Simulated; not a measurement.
# AlBH2 (singlet): correlated methods under varied settings at scale of all distances = 1.322

What do other methods and options give for AlBH2 (singlet) at this geometry, and how long do they take?

Method: the settings change from run to run; program: unnamed code, Gaussian basis.

13 further runs of the same task are left out: 1 for a mislabelled method, 10 that didn't finish, 2 set aside as unsound or not needed.

## Step 1: The geometry

The geometry derives from a PBE0/def2-TZVP stationary point (not a proven minimum). All distances are scaled together.

4 atoms, charge 0, spin multiplicity 1.

Atoms are counted from 1 here; the program's logs count them from 0.

No contacts short enough for the rule that draws bonds.

## Step 2: CISD/def2-mTZVP

Input file in.yaml:

```yaml
crystal:
  periodic: [false, false, false]
  atoms:
    - {symbol: B, position_ang: [0.000000, 0.000000, 1.962886]}
    - {symbol: Al, position_ang: [0.000000, 0.000000, -0.998990]}
    - {symbol: H, position_ang: [0.000000, 1.328584, 2.844179]}
    - {symbol: H, position_ang: [0.000000, -1.328584, 2.844179]}
basis:
  gaussian: {orbitals: def2-mTZVP}
correlation: {active_space: {ras: {orbitals: [4, 0, 37], electrons: 8, max_holes: 2, max_particles: 2}, fixed_orbitals: true}}
scf: {lower_state_search: full}
output: {forces: true}
```

Command:

```bash
$ dft run in.yaml --threads 1 --pin off --events-out ev --progress --plain --max-ram 2393MiB
```

What it wrote:

```text
Functional definition: HF
  name "HF"
  cite "Fock, Z. Phys. 61, 126 (1930) doi:10.1007/BF01340294"
  parent pbe
  exchange = exact_x
  correlation = 0
439 factors; integrals over basis functions are off by at most 5.9e-4 eV
mean field evaluation 1: about -7279.5746 eV, gradient 1.1e1 eV
mean field evaluation 2: about -7279.5742 eV, gradient 1.1e1 eV
mean field evaluation 4: about -7280.9167 eV, gradient 1.8e0 eV
mean field evaluation 8: about -7280.9590 eV, gradient 1.2e-4 eV
mean field evaluation 16: about -7276.5146 eV, gradient 1.5e-1 eV
mean field -7280.95898760 eV, -267.5703075831 hartree, gradient 1.6e-6 eV, S^2 0.000000; 2 other end points of the search recorded, 0 dependent functions left out
reference -7280.95898760 eV, -267.5703075831 hartree; 10, 10 occupied and 37, 37 virtual orbitals, 439 factors
state -7284.74060516 eV, -267.7092794653 hartree
the calculation of the forces begins
Total energy: -7284.74060516 eV, -267.7092794653 hartree
Atom 0 at     0.000000     0.000000     1.962886 Å, force    -0.000000     0.000000     1.892796 eV/Å
Atom 1 at     0.000000     0.000000    -0.998990 Å, force    -0.000000     0.000000     1.747867 eV/Å
Atom 2 at     0.000000     1.328584     2.844179 Å, force     0.000000    -2.960481    -1.820332 eV/Å
Atom 3 at     0.000000    -1.328584     2.844179 Å, force     0.000000     2.960481    -1.820332 eV/Å
Dipole moment:     0.000000     0.000000    -0.819370 e Å
```

It took 1.4 s on 1 thread of Arm Neoverse V2, shared host.

From the report: 9,301 determinants.

## Step 3: CCSD on RHF/def2-TZVP

Input file in.yaml:

```yaml
crystal:
  periodic: [false, false, false]
  atoms:
    - {symbol: B, position_ang: [0.000000, 0.000000, 1.962886]}
    - {symbol: Al, position_ang: [0.000000, 0.000000, -0.998990]}
    - {symbol: H, position_ang: [0.000000, 1.328584, 2.844179]}
    - {symbol: H, position_ang: [0.000000, -1.328584, 2.844179]}
basis:
  gaussian: {orbitals: def2-TZVP}
magnetization: {spin_polarized: false}
correlation: {method: ccsd, electrons: outside_noble_gas}
output: {forces: true}
```

The command is unchanged.

What it wrote, cut to the lines that bear on the results:

```text
Functional definition: HF
  name "HF"
  cite "Fock, Z. Phys. 61, 126 (1930) doi:10.1007/BF01340294"
  parent pbe
[...]
529 factors; integrals over basis functions are off by at most 1.5e-3 eV
[...]
mean field -7281.19013906 eV, -267.5788022424 hartree, gradient 3.8e-6 eV, S^2 0.000000; 2 other end points of the search recorded, 0 dependent functions left out; unrestricted orbitals would lower it
6 core orbitals not correlated: weight in the atoms' cores, before any rotation towards them, 1.000 or more for the frozen orbitals, at most 0.000 for the correlated occupied ones
reference -7281.19013906 eV, -267.5788022424 hartree; 4, 4 occupied and 70, 70 virtual orbitals, 529 factors
second order -4.07582709 eV of doubles, -0.00000000 eV of singles
cycle   1  -4.74227866 eV  change   -6.7e-1 eV  update   8.9e-2
[...]
cycle  13  -5.13979873 eV  change   -2.7e-6 eV  update   1.4e-6
[...]
Total energy: -7286.32993778 eV, -267.7676863617 hartree
Atom 0 at     0.000000     0.000000     1.962886 Å, force     0.000000    -0.000000     1.985530 eV/Å
Atom 1 at     0.000000     0.000000    -0.998990 Å, force     0.000000     0.000000     1.735363 eV/Å
Atom 2 at     0.000000     1.328584     2.844179 Å, force     0.000000    -3.005181    -1.860447 eV/Å
Atom 3 at     0.000000    -1.328584     2.844179 Å, force    -0.000000     3.005181    -1.860447 eV/Å
Dipole moment:     0.000000    -0.000000    -0.745222 e Å
```

It took 3.9 s on 1 thread of Arm Neoverse V2, shared host.

From the report: correlation -5.1398 eV; T1 0.018; largest double amplitude 0.11.

## Step 4: MP2 on RHF/cc-pVDZ

in.yaml, as its differences from that of step 3:

```diff
@@ -8,5 +8,5 @@
 basis:
-  gaussian: {orbitals: def2-TZVP}
+  gaussian: {orbitals: cc-pVDZ}
 magnetization: {spin_polarized: false}
-correlation: {method: ccsd, electrons: outside_noble_gas}
-output: {forces: true}
+hamiltonian: {pseudopotentials: {relativity: none}}
+correlation: {method: mp2, electrons: valence}
```

Same command.

What it wrote:

```text
Functional definition: HF
  name "HF"
  cite "Fock, Z. Phys. 61, 126 (1930) doi:10.1007/BF01340294"
  parent pbe
  exchange = exact_x
  correlation = 0
403 factors; integrals over basis functions are off by at most 9.8e-4 eV
mean field evaluation 1: about -7279.7718 eV, gradient 1.0e1 eV
mean field evaluation 2: about -7279.7719 eV, gradient 1.0e1 eV
mean field evaluation 4: about -7281.0233 eV, gradient 1.5e0 eV
mean field evaluation 8: about -7281.0536 eV, gradient 8.3e-5 eV
mean field -7281.05360929 eV, -267.5737848659 hartree, gradient 2.5e-6 eV, S^2 0.000000; 0 other end points of the search recorded, 0 dependent functions left out; unrestricted orbitals would lower it
mean field evaluation 16: about -7281.0543 eV, gradient 1.2e-1 eV
6 core orbitals not correlated: weight in the atoms' cores, before any rotation towards them, 1.000 or more for the frozen orbitals, at most 0.000 for the correlated occupied ones
reference -7281.05360929 eV, -267.5737848659 hartree; 4, 4 occupied and 32, 32 virtual orbitals, 403 factors
second order -3.58077235 eV of doubles, -0.00000000 eV of singles
Total energy: -7284.63438164 eV, -267.7053758228 hartree
```

It took 0.21 s on 1 thread of Arm Neoverse V2, shared host.

## Step 5: CISD/cc-pVDZ

in.yaml, as its differences from that of step 4:

```diff
@@ -9,4 +9,3 @@
   gaussian: {orbitals: cc-pVDZ}
-magnetization: {spin_polarized: false}
-hamiltonian: {pseudopotentials: {relativity: none}}
-correlation: {method: mp2, electrons: valence}
+correlation: {active_space: {ras: {orbitals: [4, 0, 32], electrons: 8, max_holes: 2, max_particles: 2}, fixed_orbitals: true}}
+output: {forces: true}
```

Same command.

What it wrote, cut to the lines that bear on the results:

```text
Functional definition: HF
  name "HF"
  cite "Fock, Z. Phys. 61, 126 (1930) doi:10.1007/BF01340294"
  parent pbe
[...]
403 factors; integrals over basis functions are off by at most 9.8e-4 eV
[...]
mean field -7281.05360929 eV, -267.5737848659 hartree, gradient 2.5e-6 eV, S^2 0.000000; 0 other end points of the search recorded, 0 dependent functions left out
reference -7281.05360929 eV, -267.5737848659 hartree; 10, 10 occupied and 32, 32 virtual orbitals, 403 factors
state -7285.35397855 eV, -267.7318205215 hartree
[...]
Total energy: -7285.35397855 eV, -267.7318205215 hartree
Atom 0 at     0.000000     0.000000     1.962886 Å, force    -0.000000    -0.000000     2.052046 eV/Å
Atom 1 at     0.000000     0.000000    -0.998990 Å, force     0.000000    -0.000000     1.720159 eV/Å
Atom 2 at     0.000000     1.328584     2.844179 Å, force     0.000000    -3.064227    -1.886103 eV/Å
Atom 3 at     0.000000    -1.328584     2.844179 Å, force     0.000000     3.064227    -1.886103 eV/Å
Dipole moment:    -0.000000    -0.000000    -0.759877 e Å
```

Run time: 1.1 s. Hardware: 1 thread of Arm Neoverse V2, shared host.

From the report: 6,489 determinants.

## Step 6: CASCI(6,3)/STO-3G

Input file in.yaml:

```yaml
crystal:
  periodic: [false, false, false]
  atoms:
    - {symbol: B, position_ang: [0.000000, 0.000000, 1.962886]}
    - {symbol: Al, position_ang: [0.000000, 0.000000, -0.998990]}
    - {symbol: H, position_ang: [0.000000, 1.328584, 2.844179]}
    - {symbol: H, position_ang: [0.000000, -1.328584, 2.844179]}
basis:
  gaussian: {orbitals: STO-3G, point_charges: [{charge: 0.50, position_ang: [4.904, 0.581, 0.258]}]}
correlation: {active_space: {window: {electrons: 6, orbitals: 3}, fixed_orbitals: true}}
accuracy: high
scf: {lower_state_search: off}
```

Same command.

What it wrote:

```text
Functional definition: HF
  name "HF"
  cite "Fock, Z. Phys. 61, 126 (1930) doi:10.1007/BF01340294"
  parent pbe
  exchange = exact_x
  correlation = 0
these checks for a lower state are left out or cut short: stability, starts, cluster_reference, orbital_swaps, neighbouring_geometries, increment
251 factors; integrals over basis functions are off by at most 7.0e-9 eV
mean field evaluation 1: about -7186.8924 eV, gradient 1.5e1 eV
mean field evaluation 2: about -7186.9260 eV, gradient 1.5e1 eV
mean field evaluation 4: about -7189.3301 eV, gradient 1.4e0 eV
mean field evaluation 8: about -7189.3403 eV, gradient 1.8e-4 eV
mean field -7189.34028230 eV, -264.2033822646 hartree, gradient 1.8e-8 eV, S^2 0.000000; 0 other end points of the search recorded, 0 dependent functions left out
reference -7189.34028230 eV, -264.2033822646 hartree; 10, 10 occupied and 6, 6 virtual orbitals, 251 factors
state -7189.34028230 eV, -264.2033822646 hartree
Total energy: -7189.34028230 eV, -264.2033822646 hartree
Checks for a lower state left out: stability, starts, cluster_reference, orbital_swaps, neighbouring_geometries, increment
```

It took 0.09 s on 1 thread of Arm Neoverse V2, shared host.

From the report: 1 determinant; active occupations 2.00, 2.00, 2.00. With so small a space the active step adds no correlation: the energy is the mean field's.

## Step 7: CASCI(6,7)/STO-3G

Input file in.yaml:

```yaml
crystal:
  periodic: [false, false, false]
  atoms:
    - {symbol: B, position_ang: [0.000000, 0.000000, 1.962886]}
    - {symbol: Al, position_ang: [0.000000, 0.000000, -0.998990]}
    - {symbol: H, position_ang: [0.000000, 1.328584, 2.844179]}
    - {symbol: H, position_ang: [0.000000, -1.328584, 2.844179]}
basis:
  gaussian: {orbitals: STO-3G}
correlation: {active_space: {window: {electrons: 6, orbitals: 7}, fixed_orbitals: true}}
scf: {lower_state_search: full}
```

The command is unchanged.

What it wrote:

```text
Functional definition: HF
  name "HF"
  cite "Fock, Z. Phys. 61, 126 (1930) doi:10.1007/BF01340294"
  parent pbe
  exchange = exact_x
  correlation = 0
177 factors; integrals over basis functions are off by at most 1.6e-4 eV
mean field evaluation 1: about -7186.9451 eV, gradient 1.5e1 eV
mean field evaluation 2: about -7186.9753 eV, gradient 1.5e1 eV
mean field evaluation 4: about -7189.3990 eV, gradient 1.4e0 eV
mean field evaluation 8: about -7189.4118 eV, gradient 1.4e-4 eV
mean field -7189.41178106 eV, -264.2060097957 hartree, gradient 8.5e-7 eV, S^2 0.000000; 0 other end points of the search recorded, 0 dependent functions left out
reference -7189.41178106 eV, -264.2060097957 hartree; 10, 10 occupied and 6, 6 virtual orbitals, 177 factors
state -7190.52191627 eV, -264.2468065122 hartree
Total energy: -7190.52191627 eV, -264.2468065122 hartree
```

Wall time 0.09 s (1 thread of Arm Neoverse V2, shared host).

From the report: 321 determinants; active occupations 2.00, 1.96, 1.91, 0.06, 0.03, 0.03, 0.01.

## Step 8: All runs side by side

```csv
level,correlated,functions,energy (eV),time
CISD/def2-mTZVP,valence,47,-7284.7406,1.4 s
CCSD on RHF/def2-TZVP,outside noble gas,80,-7286.3299,3.9 s
MP2 on RHF/cc-pVDZ,valence,42,-7284.6344,0.21 s
CISD/cc-pVDZ,valence,42,-7285.3540,1.1 s
"CASCI(6,3)/STO-3G (beside a point charge)",,16,-7189.3403,0.09 s
"CASCI(6,7)/STO-3G",,16,-7190.5219,0.09 s
```

## Step 9: Results

```
quantity                                              value
    runs                                                  6
quickest  CASCI(6,3)/STO-3G (beside a point charge), 0.09 s
 slowest                       CCSD on RHF/def2-TZVP, 3.9 s
```

Total energies in different bases, with other cores or another treatment of relativity can't be set against each other. CCSD on RHF/def2-TZVP took 43 times as long as CASCI(6,3)/STO-3G (beside a point charge); the jobs differ in more than the method.
